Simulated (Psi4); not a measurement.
**SO2 (sulfur dioxide): a chain of runs**

We compute a structure relaxation (singlet SO2, M06-2X/6-31G), then a single-point energy (doublet [SO2]+, UM06-2X/6-31G), then a structure relaxation (doublet [SO2]+, UM06-2X/6-31G), then a single-point energy (singlet SO2, M06-2X/6-31G) of O2S. 

The results are computed with Psi4 1.11.

**What was measured.**

From NIST CCCBDB, for the gas: adiabatic ionisation energy 12.35 eV; dipole moment 1.63 D.

The runs below are set against these values where they give the same quantity.

## (1) Starting point

The species is SO2 (3 atoms), meant as a singlet with charge 0. As SMILES, `O=S=O`. The coordinates come from a GFN2-xTB relaxation. The run starts from this shape.

Bond lengths: O1–S2 1.434 Å, S2–O3 1.434 Å. Angles: O1–S2–O3 116.4°.

## (2) A structure relaxation at M06-2X/6-31G (density fitting) (run 1)

File calc.py:

```python
import psi4

psi4.set_memory(1600000000)
psi4.set_num_threads(1)
psi4.core.set_output_file('psi4.out', False)

mol = psi4.geometry("""
0 1
O
S 1 1.434043
O 2 1.434208 1 116.37135
symmetry c1
""")

options = {'basis': '6-31G'}
psi4.set_options(options)

energy_value, wavefunction = psi4.optimize('m06-2x', return_wfn=True)
print('E =', round(energy_value, 9))
print(mol.to_string(dtype='xyz', units='Angstrom'))
```

The run is started by

```sh
$ python calc.py
```

psi4.out, cut to the lines that bear on the results:

```text
[...]
  Running in c1 symmetry.
[...]
  Nuclear repulsion =  108.356581789427452
[...]
  Multiplicity = 1
[...]
  Nalpha       = 16
  Nbeta        = 16
[...]
    Number of basis functions: 31
[...]
   @DF-RKS iter   1:  -548.02765071441274    3.76413e-01   2.26196e-02 ADIIS/DIIS
[...]
   @DF-RKS iter   8:  -548.30282944217277   -5.68434e-13   1.81756e-09 DIIS
[...]
    Orbital Energies [Eh]
    ---------------------
    Doubly Occupied:
       1A    -90.133756     2A    -19.725987     3A    -19.725981
       4A     -8.491350     5A     -6.408079     6A     -6.405089
       7A     -6.402589     8A     -1.243567     9A     -1.149048
      10A     -0.776916    11A     -0.558279    12A     -0.555462
      13A     -0.548922    14A     -0.419584    15A     -0.401449
      16A     -0.400733
[...]
  @DF-RKS Final Energy:  -548.30282944217277
   => Energetics <=
    Nuclear Repulsion Energy =             98.3548656441623166
    One-Electron Energy =                -949.9823845416332233
    Two-Electron Energy =                 323.6621617884184161
    DFT Exchange-Correlation Energy =     -20.3374723331202532
    Empirical Dispersion Energy =           0.0000000000000000
    VV10 Nonlocal Energy =                  0.0000000000000000
    Total Energy =                       -548.3028294421727651
[...]
 Multipole Moments:
 ------------------------------------------------------------------------------------
     Multipole            Electronic (a.u.)      Nuclear  (a.u.)        Total (a.u.)
 ------------------------------------------------------------------------------------
 L = 1.  Multiply by 2.5417464519 to convert [e a0] to [Debye]
 Dipole X            :         -0.8971312           -0.0061011           -0.9032322
 Dipole Y            :         -0.5897411           -0.0040107           -0.5937518
 Dipole Z            :          0.0000000            0.0000000            0.0000000
 Magnitude           :                                                    1.0809115
[...]
  -Total Gradient:
     Atom            X                  Y                   Z
    ------   -----------------  -----------------  -----------------
       1       -0.000472208860    -0.000388959499    -0.000000000000
       2       -0.000393108068    -0.000254289558     0.000000000000
       3       -0.000540547825    -0.000280910329    -0.000000000000
[...]
    Final optimized geometry and variables:
    Molecular point group: c1
    Full point group: Cs
    Geometry (in Angstrom), charge = 0, multiplicity = 1:
    O
    S             1    1.583388
    O             2    1.583394      1  113.360507
[...]
```

On the terminal:

```text
Some dependencies such as QCElemental have not yet finished migration to pydantic v2. If issues are encountered please downgrade pydantic or upgrade QCElemental as appropriate
Optimizer: Optimization complete!
E = -548.302829442
3
0 1 O2S
O                    -0.363500857844     1.344434937904     0.000000000000
S                    -0.363500857844    -0.238953541206     0.000000000000
O                     1.090099003276    -0.866793149341     0.000000000000
```

It took 14 s on 1 thread of Intel Xeon Platinum 8488C (Sapphire Rapids), shared host; peak memory 0.34 GiB.

The path in brief:

```
step  energy from the first frame kept (eV)  largest force (eV/Å)
   0                                 0.0000               10.1995
   1                                -1.0921                3.3836
   2                                -1.2503                0.8932
   3                                -1.2656                0.2871
   4                                -1.2675                0.1072
   5                                -1.2678                0.0511
   6                                -1.2678                0.0315
```

After the run. Bond lengths: O1–S2 1.583 Å, S2–O3 1.583 Å. Angles: O1–S2–O3 113.4°.

## (3) The doublet cation: a single-point energy at UM06-2X/6-31G (density fitting) (run 2)

File input.inp:

```
memory 1600 MB

molecule {
  1 2
  O
  S 1 R2
  O 2 R3 1 A3

  R2 = 1.583389
  R3 = 1.583394
  A3 = 113.36049
  symmetry c1
}

set globals {
  reference uks
}

energy('m06-2x/6-31G')
```

The run is started by

```sh
$ psi4 input.inp input.out -n 1
```

input.out, cut to the lines that bear on the results:

```text
[...]
  Running in c1 symmetry.
[...]
  Nuclear repulsion =   98.354836673426689
[...]
  Multiplicity = 2
[...]
  Nalpha       = 16
  Nbeta        = 15
[...]
    Number of basis functions: 31
[...]
   @DF-UKS iter   1:  -547.57873613265156    2.72122e-01   2.08151e-02 DIIS/ADIIS
[...]
   @DF-UKS iter  11:  -547.84492112892485   -2.53444e-08   4.13996e-07 DIIS
[...]
   @S^2 Observed:                7.836901389E-01
[...]
    Orbital Energies [Eh]
    ---------------------
    Alpha Occupied:
       1A    -90.478733     2A    -20.098547     3A    -20.098541
       4A     -8.833362     5A     -6.748011     6A     -6.746693
       7A     -6.745453     8A     -1.596077     9A     -1.509017
      10A     -1.113279    11A     -0.913883    12A     -0.885965
      13A     -0.869891    14A     -0.772882    15A     -0.765999
      16A     -0.749087
    Alpha Virtual:
      17A     -0.469702    18A     -0.278928    19A     -0.252816
      20A     -0.006656    21A      0.076619    22A      0.086471
      23A      0.101322    24A      0.607452    25A      0.631396
[...]
  @DF-UKS Final Energy:  -547.84492112892485
   => Energetics <=
    Nuclear Repulsion Energy =             98.3548366734266892
    One-Electron Energy =                -939.1635690447742491
    Two-Electron Energy =                 313.0920518896559770
    DFT Exchange-Correlation Energy =     -20.1282406472333157
    Empirical Dispersion Energy =           0.0000000000000000
    VV10 Nonlocal Energy =                  0.0000000000000000
    Total Energy =                       -547.8449211289248524
[...]
 Multipole Moments:
 ------------------------------------------------------------------------------------
     Multipole            Electronic (a.u.)      Nuclear  (a.u.)        Total (a.u.)
 ------------------------------------------------------------------------------------
 L = 1.  Multiply by 2.5417464519 to convert [e a0] to [Debye]
 Dipole X            :         -0.6718348           -0.0061011           -0.6779359
 Dipole Y            :         -0.4416911           -0.0040107           -0.4457017
 Dipole Z            :          0.0000000            0.0000000            0.0000000
 Magnitude           :                                                    0.8113243
[...]
```

Wall time 3.6 s (1 thread of Intel Xeon Platinum 8488C (Sapphire Rapids), shared host); peak memory 0.32 GiB.

[end of part 1 of 2]
